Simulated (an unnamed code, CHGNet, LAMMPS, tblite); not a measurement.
## Lattice parameter a of wurtzite GaN: levels of theory against measurement

Reference value: 3.189 Å (measured, room temperature, no zero-point or thermal correction; as tabulated in Lucero et al. (2012), arXiv:1111.4515).

| level (code) | value (Å) | difference (%) |
|---|---|---|
| Tersoff GaN.tersoff (LAMMPS) | 3.181 | -0.25 |
| GFN1-xTB (tblite) | 3.300 | +3.48 |
| CHGNet-r²SCAN | 3.197 | +0.25 |
| LDA (unnamed code) | 3.152 | -1.16 |
| PBE (unnamed code) | 3.218 | +0.91 |
| rVV10 (unnamed code) | 3.233 | +1.38 |
| r²SCAN (unnamed code) | 3.183 | -0.19 |
| PBE0 (unnamed code) | 3.184 | -0.16 |
| Hartree–Fock (unnamed code) | 3.191 | +0.06 |

The reference is not for a static lattice or low temperature, so close values are not ranked against it. Off by more than 1.25 %, or 1.75 % on the side where a correction would as a rule narrow the miss (bounds picked here): GFN1-xTB (+3.48 %), rVV10 (+1.38 %).

The measured value isn't corrected to a static lattice, so vibrations enter the comparison.  GFN1-xTB: the method was fitted mainly to molecules. GFN1-xTB: the run uses a supercell at the zone centre in place of a k mesh. Cutoffs and k meshes differ between the levels. The unnamed code's density-functional and Hartree–Fock values are scalar-relativistic unless marked +SOC, with PAW data made under PBE.

Empirical potentials (Tersoff GaN.tersoff) are fitted to chosen data: where that held the value shown, agreement is built in, and what lay outside the fit can be far off. Machine-learned potentials (CHGNet-r²SCAN) are trained on DFT data: a solid inside that data is no test of them.

Differences are worked out from the printed values.

The unnamed code is a first-principles code.
